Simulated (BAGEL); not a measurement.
# CH3F (fluoromethane): HF/6-31G(d) (density fitting with qzvpp-jkfit, spherical functions)

What is the vertical singlet–triplet gap of CH3F (fluoromethane) at HF/6-31G* (density fitting with qzvpp-jkfit, spherical functions)? 

The calculation is run with BAGEL 1.2.2.

19 further runs of the same task are left out: 6 that didn't finish, 13 set aside as unsound or not needed.

**Experimental background.**

From NIST CCCBDB, for the gas: dipole moment 1.85 D.

The runs below are set against these values where they give the same quantity.

## 1. The system as given

The species is CH3F (5 atoms), meant as a singlet with charge 0. SMILES: `CF`. The coordinates come from a PBE0-D4/def2-TZVP relaxation.

Bond lengths: C1–F2 1.376 Å, C1–H3 1.092 Å, C1–H4 1.092 Å, C1–H5 1.092 Å. Angles: F2–C1–H3 109.1°, F2–C1–H4 109.1°, F2–C1–H5 109.1°, H3–C1–H4 109.9°, H3–C1–H5 109.9°, H4–C1–H5 109.9°.

## 2. A single-point energy at HF/6-31G(d) (density fitting with qzvpp-jkfit, spherical functions)

calc.json

```json
{ "bagel": [

{
  "title": "molecule",
  "basis": "6-31gs.json",
  "df_basis": "qzvpp-jkfit",
  "angstrom": "true",
  "geometry": [
    { "atom": "C", "xyz": [      -0.050700,       0.032900,       0.007800 ] },
    { "atom": "F", "xyz": [       1.094100,      -0.710500,      -0.168600 ] },
    { "atom": "H", "xyz": [      -0.918700,      -0.626900,      -0.058000 ] },
    { "atom": "H", "xyz": [      -0.104800,       0.796000,      -0.772000 ] },
    { "atom": "H", "xyz": [      -0.019800,       0.508500,       0.990700 ] }
  ]
},

{ "title": "hf" },

{ "title": "print", "file": "orbitals.molden", "orbitals": "true" }

]}
```

The basis set 6-31G* is read from a file made from the Basis Set Exchange's data (not shown).

Run with:

```
$ BAGEL_NUM_THREADS=1 BAGEL calc.json > calc.out
```

What it wrote:

```text
* using 1 threads per process

  ===============================================================
  ===============================================================

  *** Geometry ***

  { "atom" : "C", "xyz" : [     -0.095809,      0.062172,      0.014740 ] },
  { "atom" : "F", "xyz" : [      2.067549,     -1.342650,     -0.318608 ] },
  { "atom" : "H", "xyz" : [     -1.736091,     -1.184669,     -0.109604 ] },
  { "atom" : "H", "xyz" : [     -0.198043,      1.504222,     -1.458869 ] },
  { "atom" : "H", "xyz" : [     -0.037417,      0.960926,      1.872152 ] },

  Number of auxiliary basis functions:      206

  Since a DF basis is specified, we compute 2- and 3-index integrals:
    o Being stored without compression. Storage requirement is 0.002 GB

  Number of basis functions:       34
  Number of electrons      :       18

    * METHOD: MOLECULE                             0.03

  *** RHF ***

  === Nuclear Repulsion ===
    37.4512500556

      * DIIS with orbital gradients will be used.

  === RHF iteration (6-31gs.json) ===
      0       -138.95135186          0.02983417           0.00
      1       -139.01003657          0.01639667           0.00
      2       -139.03210010          0.00239544           0.00
      3       -139.03265983          0.00038457           0.00
      4       -139.03267630          0.00010942           0.00
      5       -139.03267818          0.00002771           0.00
      6       -139.03267833          0.00000455           0.00
      7       -139.03267834          0.00000043           0.00
      8       -139.03267834          0.00000012           0.00
      9       -139.03267834          0.00000004           0.00
     10       -139.03267834          0.00000001           0.00
    * SCF iteration converged.

    * Permanent dipole moment:
           (    0.666095,    -0.432510,    -0.102640) a.u.

    * METHOD: HF                                   0.06

    * METHOD: PRINT                                0.01

  ===============================================================
```

It took 0.26 s on 1 thread of AMD EPYC 7B13 (Zen 3), shared host.

## 3. The triplet, same level

input.json

```json
{ "bagel" : [

{
  "title" : "molecule",
  "basis" : "6-31gs.json",
  "df_basis" : "qzvpp-jkfit",
  "angstrom" : true,
  "geometry" : [
    { "atom" : "C", "xyz" : [      -0.050700,       0.032900,       0.007800 ] },
    { "atom" : "F", "xyz" : [       1.094100,      -0.710500,      -0.168600 ] },
    { "atom" : "H", "xyz" : [      -0.918700,      -0.626900,      -0.058000 ] },
    { "atom" : "H", "xyz" : [      -0.104800,       0.796000,      -0.772000 ] },
    { "atom" : "H", "xyz" : [      -0.019800,       0.508500,       0.990700 ] }
  ]
},

{ "title" : "rohf", "nopen" : 2 },

{ "title" : "print", "file" : "orbitals.molden", "orbitals" : true }

]}
```

The basis set 6-31G* is read from a file made from the Basis Set Exchange's data (not shown).

Run with:

```
$ BAGEL_NUM_THREADS=1 BAGEL input.json > input.out
```

What it wrote:

```text
* using 1 threads per process

  ===============================================================
  ===============================================================

  *** Geometry ***

  { "atom" : "C", "xyz" : [     -0.095809,      0.062172,      0.014740 ] },
  { "atom" : "F", "xyz" : [      2.067549,     -1.342650,     -0.318608 ] },
  { "atom" : "H", "xyz" : [     -1.736091,     -1.184669,     -0.109604 ] },
  { "atom" : "H", "xyz" : [     -0.198043,      1.504222,     -1.458869 ] },
  { "atom" : "H", "xyz" : [     -0.037417,      0.960926,      1.872152 ] },

  Number of auxiliary basis functions:      206

  Since a DF basis is specified, we compute 2- and 3-index integrals:
    o Being stored without compression. Storage requirement is 0.002 GB

  Number of basis functions:       34
  Number of electrons      :       18

    * METHOD: MOLECULE                             0.04

  *** Open-shell HF ***

  === Nuclear Repulsion ===
    37.4512500556

      * DIIS with orbital gradients will be used.

  === ROHF iteration (6-31gs.json) ===
      0       -138.48375861          0.06177275           0.00
      1       -138.54164032          0.05109142           0.00
      2       -138.56988731          0.03765291           0.00
      3       -138.61077445          0.00640223           0.00
      4       -138.61587512          0.00588260           0.00
      5       -138.61994055          0.00599795           0.00
      6       -138.60200123          0.00598686           0.00
      7       -138.59190888          0.00804291           0.00
      8       -138.60256294          0.00722874           0.00
      9       -138.61960697          0.00670104           0.00
     10       -138.61057055          0.00752613           0.00
     11       -138.62725721          0.00629838           0.00
     12       -138.62394526          0.00608173           0.00
     13       -138.59141333          0.00692496           0.00
     14       -138.62269055          0.00660429           0.00
     15       -138.62753934          0.00550262           0.00
     16       -138.62260942          0.00596055           0.00
     17       -138.62654792          0.00547786           0.00
     18       -138.63035676          0.00336019           0.00
     19       -138.63531665          0.00479579           0.00
     20       -138.63460386          0.00254195           0.00
     21       -138.63892483          0.00373889           0.00
     22       -138.63896330          0.00312825           0.00
     23       -138.64258084          0.00111797           0.00
     24       -138.64244852          0.00060545           0.00
     25       -138.64252300          0.00033464           0.00
     26       -138.64265922          0.00022607           0.00
     27       -138.64266455          0.00017643           0.00
     28       -138.64268319          0.00010034           0.00
     29       -138.64267213          0.00005939           0.00
     30       -138.64268606          0.00003505           0.00
     31       -138.64268976          0.00001008           0.00
     32       -138.64268399          0.00000519           0.00
     33       -138.64268326          0.00000266           0.00
     34       -138.64268320          0.00000120           0.00
     35       -138.64268338          0.00000075           0.00
     36       -138.64268325          0.00000053           0.00
     37       -138.64268322          0.00000023           0.00
     38       -138.64268324          0.00000010           0.00
     39       -138.64268326          0.00000004           0.00
     40       -138.64268325          0.00000002           0.00
     41       -138.64268325          0.00000001           0.00
    * SCF iteration converged.

    * S^2 (ROHF) is 2.0000

    * Permanent dipole moment:
           (   -0.373668,     0.176787,     0.111962) a.u.

    * METHOD: ROHF                                 0.20

    * METHOD: PRINT                                0.01

  ===============================================================
```

Wall time 0.44 s (1 thread of AMD EPYC 7B13 (Zen 3), shared host).

## 4. Outcome

Level: HF/6-31G* (density fitting with qzvpp-jkfit, spherical functions).

```
                                        quantity          value
                           singlet: total energy  -139.03268 Eh
                          singlet: dipole moment         2.04 D
                            singlet: HOMO energy      -14.21 eV
                            singlet: LUMO energy        6.76 eV
                          singlet: HOMO–LUMO gap       20.97 eV
                           triplet: total energy  -138.64268 Eh
                          triplet: dipole moment         1.09 D
                                   triplet: ⟨S²⟩          2.000
vertical energy of the triplet above the singlet      10.612 eV
```

What this shows: At this shape the triplet lies 10.61 eV (245 kcal/mol) above the singlet. At HF/6-31G*: Experiment gives 1.85 D for the dipole moment (NIST CCCBDB), so the computed value is 0.19 D (10 %) too high.
